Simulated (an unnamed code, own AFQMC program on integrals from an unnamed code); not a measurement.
# SiC (singlet): quantum Monte Carlo beside coupled cluster at distance Si1–C2 = 2.556 Å, 6-31G, part 3 of 4

unnamed code, Gaussian basis, and an in-house AFQMC program on its integrals; all values are calculated; 6-31G, frozen cores. Earlier steps stand in the parts before.

## (18) CCSDT(Q) on UHF

The input, in.yaml:

```yaml
crystal:
  periodic: [false, false, false]
  atoms:
    - {symbol: Si, position_ang: [0.000000, 0.000000, 0.000000]}
    - {symbol: C, position_ang: [0.000000, 0.000000, 2.556000]}
basis:
  gaussian: {orbitals: 6-31G}
magnetization: {spin_polarized: true, initial_magnetization: 0}
correlation: {method: ccsdt_q, electrons: outside_noble_gas}
```

On the command line:

```sh
> dft run in.yaml --threads 1 --pin off --events-out ev --progress --plain --max-ram 1382MiB
```

Standard output:

```text
Functional definition: HF
  name "HF"
  cite "Fock, Z. Phys. 61, 126 (1930) doi:10.1007/BF01340294"
  parent pbe
  exchange = exact_x
  correlation = 0
452 factors; integrals over basis functions are off by at most 5.0e-8 eV
mean field evaluation 1: about -8881.5347 eV, gradient 3.7e0 eV
mean field evaluation 2: about -8881.5640 eV, gradient 3.8e0 eV
mean field evaluation 4: about -8881.7382 eV, gradient 1.0e0 eV
mean field evaluation 8: about -8881.7040 eV, gradient 2.5e-1 eV
mean field evaluation 16: about -8881.9626 eV, gradient 4.8e-5 eV
mean field evaluation 32: about -8884.8067 eV, gradient 3.3e-1 eV
mean field evaluation 64: about -8882.7162 eV, gradient 4.8e-1 eV
mean field evaluation 96: about -8884.6100 eV, gradient 7.9e-2 eV
mean field evaluation 128: about -8881.7248 eV, gradient 3.1e-1 eV
mean field evaluation 160: about -8881.7050 eV, gradient 8.4e-2 eV
mean field evaluation 192: about -8881.7028 eV, gradient 5.4e-3 eV
mean field evaluation 224: about -8881.7028 eV, gradient 5.4e-3 eV
mean field evaluation 256: about -8884.5744 eV, gradient 9.2e-7 eV
mean field evaluation 288: about -8882.8612 eV, gradient 8.8e0 eV
mean field evaluation 320: about -8884.7319 eV, gradient 6.1e-1 eV
mean field evaluation 352: about -8884.8379 eV, gradient 2.6e-1 eV
mean field evaluation 384: about -8884.8434 eV, gradient 2.2e-1 eV
mean field evaluation 416: about -8884.8038 eV, gradient 6.4e-1 eV
mean field evaluation 448: about -8884.5744 eV, gradient 1.1e-2 eV
mean field evaluation 480: about -8880.6555 eV, gradient 7.6e0 eV
mean field evaluation 512: about -8884.5744 eV, gradient 1.3e-2 eV
mean field evaluation 544: about -8882.6314 eV, gradient 6.2e0 eV
mean field evaluation 576: about -8882.6090 eV, gradient 1.3e1 eV
mean field evaluation 608: about -8883.8156 eV, gradient 2.2e-1 eV
mean field evaluation 640: about -8883.8246 eV, gradient 2.3e-1 eV
mean field evaluation 672: about -8883.8252 eV, gradient 2.3e-1 eV
mean field evaluation 704: about -8883.8110 eV, gradient 2.6e-1 eV
mean field evaluation 736: about -8883.8256 eV, gradient 2.3e-1 eV
mean field evaluation 768: about -8883.8265 eV, gradient 2.3e-1 eV
mean field evaluation 800: about -8883.8276 eV, gradient 2.4e-1 eV
mean field evaluation 832: about -8883.7424 eV, gradient 2.4e-1 eV
mean field evaluation 864: about -8883.7170 eV, gradient 2.6e-1 eV
mean field evaluation 896: about -8883.8032 eV, gradient 7.1e-1 eV
mean field evaluation 928: about -8883.9145 eV, gradient 1.4e0 eV
mean field evaluation 960: about -8882.0700 eV, gradient 5.4e-4 eV
mean field evaluation 992: about -8884.5743 eV, gradient 3.6e-2 eV
mean field evaluation 1024: about -8882.6172 eV, gradient 2.0e-2 eV
mean field evaluation 1056: about -8884.6102 eV, gradient 4.9e-2 eV
mean field evaluation 1088: about -8883.6974 eV, gradient 2.3e-3 eV
mean field evaluation 1120: about -8883.1661 eV, gradient 3.4e0 eV
mean field evaluation 1152: about -8883.7942 eV, gradient 6.2e-1 eV
mean field evaluation 1184: about -8883.8666 eV, gradient 1.1e0 eV
mean field evaluation 1216: about -8883.6923 eV, gradient 4.6e-1 eV
mean field evaluation 1248: about -8883.8245 eV, gradient 2.3e-1 eV
mean field evaluation 1280: about -8883.8252 eV, gradient 2.3e-1 eV
mean field evaluation 1312: about -8883.8259 eV, gradient 2.3e-1 eV
mean field evaluation 1344: about -8883.1907 eV, gradient 3.1e0 eV
mean field evaluation 1376: about -8881.9380 eV, gradient 3.2e0 eV
mean field evaluation 1408: about -8883.4456 eV, gradient 7.1e-1 eV
mean field evaluation 1440: about -8883.3064 eV, gradient 5.1e-1 eV
mean field evaluation 1472: about -8882.8867 eV, gradient 4.2e-1 eV
mean field evaluation 1504: about -8882.9219 eV, gradient 3.3e-1 eV
mean field evaluation 1536: about -8882.9267 eV, gradient 2.9e-1 eV
mean field evaluation 1568: about -8883.8710 eV, gradient 3.8e-2 eV
mean field evaluation 1600: about -8882.6646 eV, gradient 3.3e0 eV
mean field evaluation 1632: about -8882.9147 eV, gradient 5.4e-1 eV
mean field evaluation 1664: about -8882.7269 eV, gradient 2.7e-2 eV
mean field evaluation 1696: about -8882.7202 eV, gradient 4.5e-1 eV
mean field evaluation 1728: about -8882.3200 eV, gradient 8.8e-2 eV
mean field evaluation 1760: about -8882.2990 eV, gradient 5.1e-1 eV
mean field evaluation 1792: about -8881.7846 eV, gradient 1.4e-1 eV
mean field evaluation 1824: about -8881.9629 eV, gradient 8.1e-2 eV
mean field evaluation 1856: about -8881.4452 eV, gradient 2.4e0 eV
mean field evaluation 1888: about -8881.4296 eV, gradient 1.3e-2 eV
mean field evaluation 1920: about -8880.6555 eV, gradient 7.6e0 eV
mean field evaluation 1952: about -8883.3028 eV, gradient 1.2e0 eV
mean field evaluation 1984: about -8882.4147 eV, gradient 3.3e-4 eV
mean field evaluation 2016: about -8881.6965 eV, gradient 1.7e-1 eV
mean field evaluation 2048: about -8881.6911 eV, gradient 4.2e0 eV
mean field evaluation 2080: about -8879.6386 eV, gradient 1.2e1 eV
mean field evaluation 2112: about -8883.5880 eV, gradient 2.9e0 eV
mean field evaluation 2144: about -8878.2530 eV, gradient 1.6e1 eV
mean field evaluation 2176: about -8878.1131 eV, gradient 9.7e0 eV
mean field evaluation 2208: about -8882.0700 eV, gradient 5.4e-4 eV
mean field -8884.84738026 eV, -326.5121188588 hartree, gradient 2.3e-6 eV, S^2 1.979630; 41 other end points of the search recorded, 0 dependent functions left out
determinant -8884.84738026 eV, -326.5121188588 hartree, with singles and doubles -8886.95020067 eV, -326.5893960836 hartree
determinant -8884.61036450 eV, -326.5034086902 hartree, with singles and doubles -8886.54634349 eV, -326.5745546059 hartree
determinant -8884.57438470 eV, -326.5020864569 hartree, with singles and doubles -8887.14777721 eV, -326.5966568872 hartree
determinant -8884.48556136 eV, -326.4988222595 hartree, with singles and doubles -8887.00908974 eV, -326.5915602169 hartree
determinant -8883.87110967 eV, -326.4762415763 hartree, with singles and doubles -8886.89111172 eV, -326.5872246046 hartree
determinant -8883.69742067 eV, -326.4698586231 hartree, with singles and doubles -8886.75648143 eV, -326.5822770326 hartree
determinant -8883.64668479 eV, -326.4679941142 hartree, with singles and doubles -8886.30264455 eV, -326.5655988348 hartree
determinant -8883.46746229 eV, -326.4614078086 hartree, with singles and doubles -8886.25985529 eV, -326.5640263587 hartree
determinant -8883.30702845 eV, -326.4555119737 hartree, with singles and doubles -8886.23954079 eV, -326.5632798146 hartree
determinant -8882.91561725 eV, -326.4411278776 hartree, with singles and doubles -8886.68981833 eV, -326.5798272091 hartree
determinant -8882.75079363 eV, -326.4350707211 hartree, with singles and doubles -8884.86816440 eV, -326.5128826618 hartree
determinant -8882.72689604 eV, -326.4341925011 hartree, with singles and doubles -8887.14170935 eV, -326.5964338977 hartree
determinant -8882.61723045 eV, -326.4301623647 hartree, with singles and doubles -8886.52067365 eV, -326.5736112566 hartree
determinant -8882.41474871 eV, -326.4227212983 hartree, with singles and doubles -8887.00398759 eV, -326.5913727163 hartree
determinant -8882.32035005 eV, -326.4192522115 hartree, with singles and doubles -8885.10069764 eV, -326.5214281007 hartree
determinant -8882.07004167 eV, -326.4100535481 hartree, with singles and doubles -8884.99922343 eV, -326.5176989923 hartree
determinant -8881.96259775 eV, -326.4061050569 hartree, with singles and doubles -8886.86930789 eV, -326.5864233285 hartree
determinant -8881.95404691 eV, -326.4057908193 hartree, with singles and doubles -8885.05913445 eV, -326.5199006818 hartree
determinant -8881.78513423 eV, -326.3995833926 hartree, with singles and doubles -8883.76588141 eV, -326.4723745090 hartree
determinant -8881.46565639 eV, -326.3878427986 hartree, with singles and doubles -8883.37398112 eV, -326.4579724391 hartree
determinant -8881.42958921 eV, -326.3865173543 hartree, with singles and doubles -8884.28112143 eV, -326.4913092305 hartree
determinant -8884.84738026 eV, -326.5121188588 hartree, with singles and doubles -8887.00241172 eV, -326.5913148039 hartree
determinant -8884.57438470 eV, -326.5020864569 hartree, with singles and doubles -8887.18882864 eV, -326.5981654996 hartree
determinant -8884.48556136 eV, -326.4988222595 hartree, with singles and doubles -8887.09643546 eV, -326.5947701127 hartree
determinant -8883.87110967 eV, -326.4762415763 hartree, with singles and doubles -8887.09313450 eV, -326.5946488050 hartree
determinant -8883.69742067 eV, -326.4698586231 hartree, with singles and doubles -8887.10728671 eV, -326.5951688889 hartree
determinant -8882.91561725 eV, -326.4411278776 hartree, with singles and doubles -8886.89474444 eV, -326.5873581045 hartree
determinant -8882.72689604 eV, -326.4341925011 hartree, with singles and doubles -8887.09563201 eV, -326.5947405865 hartree
determinant -8882.41474871 eV, -326.4227212983 hartree, with singles and doubles -8887.01103570 eV, -326.5916317296 hartree
determinant -8881.96259775 eV, -326.4061050569 hartree, with singles and doubles -8886.92278051 eV, -326.5883884111 hartree
6 core orbitals not correlated: weight in the atoms' cores, before any rotation towards them, 1.000 or more for the frozen orbitals, at most 0.000 for the correlated occupied ones
reference -8882.41474870 eV, -326.4227212978 hartree; 4, 4 occupied and 12, 12 virtual orbitals, 452 factors
second order -4.41962312 eV of doubles, -0.00000000 eV of singles
cycle   1  -4.06091115 eV  change   -6.1e-1 eV  update   1.1e-1
cycle   2  -4.48185923 eV  change   -4.2e-1 eV  update   6.1e-2
cycle   3  -4.77362616 eV  change   -2.9e-1 eV  update   3.7e-2
cycle   4  -4.90924172 eV  change   -1.4e-1 eV  update   2.2e-2
cycle   5  -4.95497510 eV  change   -4.6e-2 eV  update   1.6e-2
cycle   6  -4.97976055 eV  change   -2.5e-2 eV  update   9.3e-3
cycle   7  -4.99184580 eV  change   -1.2e-2 eV  update   6.2e-3
cycle   8  -4.98267098 eV  change    9.2e-3 eV  update   5.3e-3
cycle   9  -4.99073123 eV  change   -8.1e-3 eV  update   5.0e-3
cycle  10  -5.00037705 eV  change   -9.6e-3 eV  update   4.8e-3
cycle  11  -5.00240840 eV  change   -2.0e-3 eV  update   4.6e-3
cycle  12  -5.00347997 eV  change   -1.1e-3 eV  update   4.4e-3
cycle  13  -5.01908926 eV  change   -1.6e-2 eV  update   4.3e-3
cycle  14  -5.03649585 eV  change   -1.7e-2 eV  update   3.5e-3
cycle  15  -5.04311248 eV  change   -6.6e-3 eV  update   2.2e-3
cycle  16  -5.04282964 eV  change    2.8e-4 eV  update   1.7e-3
cycle  17  -5.04519555 eV  change   -2.4e-3 eV  update   1.0e-3
cycle  18  -5.04764285 eV  change   -2.4e-3 eV  update   5.6e-4
cycle  19  -5.04543278 eV  change    2.2e-3 eV  update   3.3e-4
cycle  20  -5.04670587 eV  change   -1.3e-3 eV  update   2.5e-4
cycle  21  -5.04569244 eV  change    1.0e-3 eV  update   1.4e-4
cycle  22  -5.04650805 eV  change   -8.2e-4 eV  update   1.2e-4
cycle  23  -5.04664971 eV  change   -1.4e-4 eV  update   4.6e-5
cycle  24  -5.04664716 eV  change    2.5e-6 eV  update   3.4e-5
cycle  25  -5.04660569 eV  change    4.1e-5 eV  update   2.1e-5
cycle  26  -5.04660959 eV  change   -3.9e-6 eV  update   1.2e-5
cycle  27  -5.04661008 eV  change   -4.8e-7 eV  update   7.2e-6
cycle  28  -5.04660848 eV  change    1.6e-6 eV  update   5.1e-6
cycle  29  -5.04660559 eV  change    2.9e-6 eV  update   3.1e-6
cycle  30  -5.04659971 eV  change    5.9e-6 eV  update   1.7e-6
cycle  31  -5.04660173 eV  change   -2.0e-6 eV  update   1.3e-6
cycle  32  -5.04660396 eV  change   -2.2e-6 eV  update   9.2e-7
cycle  33  -5.04660449 eV  change   -5.3e-7 eV  update   6.1e-7
perturbative correction -0.15480328 eV, -0.0056889156 hartree
WARN: the results are in doubt because among natural orbitals full CI differs from the method by +0.215 eV
Total energy: -8887.61615647 eV, -326.6138695076 hartree
In doubt: among natural orbitals full CI differs from the method by +0.215 eV
```

It took 46 s on 1 thread of Intel Xeon at 2.50GHz (Skylake/Cascade Lake), shared host.

From the report: ⟨S²⟩ of the determinant 1.000 (pure singlet: 0.00); correlation -5.2014 eV; T1 0.025; largest double amplitude 0.39. The determinant is far from a pure spin state, so its energy mixes those of several spin states (harmless only where they are near-degenerate, as at dissociation). Mind the lines of doubt at the end of the log.

[end of part 3 of 4]
